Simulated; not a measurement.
# Zr2Cu: computed property card

Zr2Cu:
```yaml
crystal:
  lattice:
    - [-1.61542, 1.61542, 5.60152]
    - [1.61542, -1.61542, 5.60152]
    - [1.61542, 1.61542, -5.60152]
  atoms:
    - { symbol: Zr, position: [0.34583, 0.34583, 0.00000] }
    - { symbol: Zr, position: [0.65417, 0.65417, 0.00000] }
    - { symbol: Cu, position: [0.00000, 0.00000, 0.00000] }
```

Space group I4/mmm (No. 139), MoSi2 or CaC2 type; conventional cell a = b = 3.2308 Å, c = 11.2030 Å, α = β = γ = 90.00°.

Method: PBE (plane waves, PAW). The cell and atoms are relaxed at this level. Other levels are named where they apply.

**Cell and energy**

```yaml
volume_per_atom: 19.49 Å³
density: 6.99 g/cm³
Formation energy from the elements (no fitted shifts): -0.15 eV/atom
```

**Electronic structure**

```yaml
electronic_character: metallic (no gap)
Density of states at the Fermi level: 0.54 states/eV per atom (mean over ±0.08 eV)
```

Measured values beside these (the calculation is for a static lattice, so differences also hold thermal and zero-point effects unless the basis says static lattice):

```tsv
quantity	measured	PBE	basis and source
ΔH_f (eV/atom)	-0.11	-0.15	room temperature; 298 K; as given in Amanda Wang, Ryan Kingsbury, Matthew McDermott et al., Scientific Reports (2021), doi:10.1038/s41598-021-94550-5
```

The first step of the workflow began from a Materials Project structure, measured or hypothetical; the Crystallography Open Database files this formula in space group No. 139, but the cells were not matched. Its standing as an ambient phase is unchecked. The PBE relaxation kept the symmetry of its start; its stability against distortions is not shown here. The run is not spin-polarised. Axis ratios of metals converge slowly with the k-mesh, so a and c are less sure than the volume. The references are the lowest solids computed at this level, not always the standard phases. Spin–orbit coupling is left out wherever it is not named.

Potentials: the later of the program's two PAW sets.
